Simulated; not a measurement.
# Bulk modulus of some cubic elemental metals

Method: PBE0-D3(BJ) (PAW). References are measured values corrected to a static lattice. The table is a random draw of 8 from 20 solids with such references.

Values in GPa.

```
solid          reference  PBE0-D3(BJ)  error (%)
------  ----------------  -----------  ---------
fcc Sr              12.5         10.4      -16.8
fcc Ag     110 (104–111)          114       +3.6
bcc Li  13.8 (13.1–13.9)         15.1       +9.4
bcc W      312 (300–328)          354      +13.5
fcc Rh     271 (271–289)          321      +18.5
fcc Au               182          176       -3.3
fcc Cu               144          159      +10.4
bcc V                161          232        +44
```

Over these 8 solids the mean error is +9.9 %, the mean absolute error 14.9 % (median 11.9 %), and the worst case bcc V at +44 %; the value is above the reference in 6 of 8 cases. Over all 20, from unrounded values, the mean error is +6.9 % and the mean absolute error 11.4 % (median 9.1 %).

All these references are brought to a static lattice.

Spin–orbit coupling is left out, also for the solids with elements from indium on (bcc W, fcc Au); its size isn't shown.

Exact exchange on metals is sensitive to the k mesh.

Brackets give the range of the sources taken for a reference, where it is wide; it can hold other temperatures.

Differences are worked out from the printed values.

Each level is taken at its own relaxed cell. The program's density-functional and Hartree–Fock values are scalar-relativistic unless marked +SOC, with PAW data made under PBE.

The program's runs of these crystals have no spin polarisation. Meta-GGAs and exact exchange favour moments, which can bear on fcc Rh, bcc V.

Not in this set, of the elemental metals with a reference value in our tables and a result at some level: 15 for no value at PBE0-D3(BJ) (not run, a failed fit, an unstable or unbound cell, or a value held back for tests); 6 for sources at odds; 3 for a reference at room or unstated temperature. These can be a level's best or worst cases. Solids without a released value at any level aren't counted. Layered and molecular crystals are counted apart. The metals Ce to Yb are counted apart.

References as tabulated in Levämäki et al. (2014), arXiv:1402.3671; Mejia-Rodriguez and Trickey (2018), arXiv:1807.09216; doi:10.1021/acs.jctc.3c00612.
